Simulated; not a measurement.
TiC (rock salt, Fm-3m), r²SCAN (plane waves, PAW), all energies at zero smearing, with the estimated change up to a 700 eV cutoff added, with one set of potentials and settings (totals compare only within such a set). Cell of 2 atoms (1 Ti, 1 C): -2758.018 eV.

| element | reference phase | E (eV/atom) |
|---|---|---|
| Ti | P6/mmm, 3 atoms in the cell | -2504.3896 |
| C | P6_3/mmc, 4 atoms in the cell | -251.6711 |

Formation energy per atom, worked out: (-2758.018 − 1×(-2504.3896) − 1×(-251.6711))/2 = -0.979 eV/atom (-94 kJ per mol of atoms), at 0 K, without zero-point energy or fitted corrections.

Measured, for comparison: ΔH_f (eV/atom) -0.96 [room temperature; 298 K; as given in Amanda Wang, Ryan Kingsbury, Matthew McDermott et al., Scientific Reports (2021), doi:10.1038/s41598-021-94550-5] against -0.98. The calculation is for a static lattice.

The r²SCAN relaxation kept the symmetry of its start. The run is not spin-polarised. The references are the lowest solids computed at this level, not always the standard phases.

Potentials: the later of the program's two PAW sets.
